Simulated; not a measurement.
For 2H MoSe₂, rVV10 (plane waves, PAW) gives:

```
Property                          Result
------------------------------  --------
equilibrium lattice constant a   3.356 Å
lattice parameter c             13.121 Å
```

### Question
What does PBE0 (plane waves, PAW) give for the same quantities?

### Answer

- lattice constant a: 3.281 Å (shrinks by 2.2 %)
- lattice parameter c: 14.605 Å (increases by 11 %)

For comparison: lattice constant a 3.289 Å (measured, 300 K, no zero-point or thermal correction; as tabulated in arXiv:1605.07067); lattice parameter c 12.927 Å (measured, 300 K, no zero-point or thermal correction; as tabulated in arXiv:1605.07067).

Changes are worked out from the printed values.

Unless a cell is named, each level is at its own relaxed cell (rVV10 21.33, PBE0 22.69 Å³/atom).

The crystal itself was run without spin with PBE0; a magnetic state was not tried in these runs.

Caveats: the cell comes from a level without a dispersion term, which matters for the spacing of layers, chains or molecules (PBE0). The program's density-functional and Hartree–Fock values are scalar-relativistic unless marked +SOC, with PAW data made under PBE.
